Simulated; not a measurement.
With the unnamed program at the r²SCAN level (PAW), PtSe$_{2}$ in the CdI2 type structure (P-3m1) relaxes to a = 3.717 Å, c = 5.827 Å. Pt has 6 nearest neighbours from 2.51 Å (octahedral); Se has 3 nearest neighbours from 2.51 Å (trigonal pyramidal). Against the elements it lies at -0.46 eV/atom, with no fitted shifts.

The Kohn–Sham gap is 0.55 eV (indirect).

Measured, for comparison: gap (eV) 0.00 [semimetal, ARPES; temperature not stated; as given in Two-dimensional noble-metal chalcogenides and phosphochalcogenides, Angew. Chem. Int. Ed. (2020), anie201914886, PMC7463173] against 0.55 (no spin–orbit coupling); a (Å) 3.727 [temperature not stated; as given in Torbjörn Björkman, The Journal of Chemical Physics (2014), arXiv:1406.2436] against 3.717; c (Å) 5.074 [temperature not stated; as given in Torbjörn Björkman, The Journal of Chemical Physics (2014), arXiv:1406.2436] against 5.827. The calculation is for a static lattice.

The cell was relaxed with r²SCAN under the symmetry of its start. No spin polarisation was allowed. A crystal of weakly bound layers computed without a dispersion correction: the cell and the soft elastic constants depend strongly on that. The references are the lowest solids computed at this level, not always the standard phases. Scalar-relativistic: spin–orbit coupling is off unless named, which matters more the heavier the elements.

Potentials: the earlier of the program's two PAW sets. The files were generated under PBE; for other functionals the program regenerates the frozen cores, and for LDA and PBEsol the local potential too.
